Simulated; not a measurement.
VN (rock salt, space group No. 225), plane-wave PAW PBE, all energies at zero smearing, with the estimated change up to a 700 eV cutoff added, with one set of potentials and settings (totals compare only within such a set). Cell of 2 atoms (1 V, 1 N): -3298.364 eV.

```tsv
element	reference phase	E (eV/atom)
V	Im-3m, 1 atoms in the cell	-2912.4171
N	Pa-3, 8 atoms in the cell	-384.0342
```

Formation energy per atom, worked out: (-3298.364 − 1×(-2912.4171) − 1×(-384.0342))/2 = -0.956 eV/atom (-92 kJ per mol of atoms), at 0 K, without zero-point energy or fitted corrections.

Measured, for comparison: ΔH_f (eV/atom) -1.13 [room temperature; 298 K; as given in Rico Friedrich, Stefano Curtarolo, The Journal of Chemical Physics (2024), arXiv:2310.18187] against -0.96. The calculation is for a static lattice.

Space group Fm-3m (rock salt). The cell was relaxed with PBE under the symmetry of its start. The workflow began spin-polarised and lost its moments. The references are the lowest solids computed at this level, not always the standard phases (solids in place of the gases).

Potentials: the earlier of the program's two PAW sets.
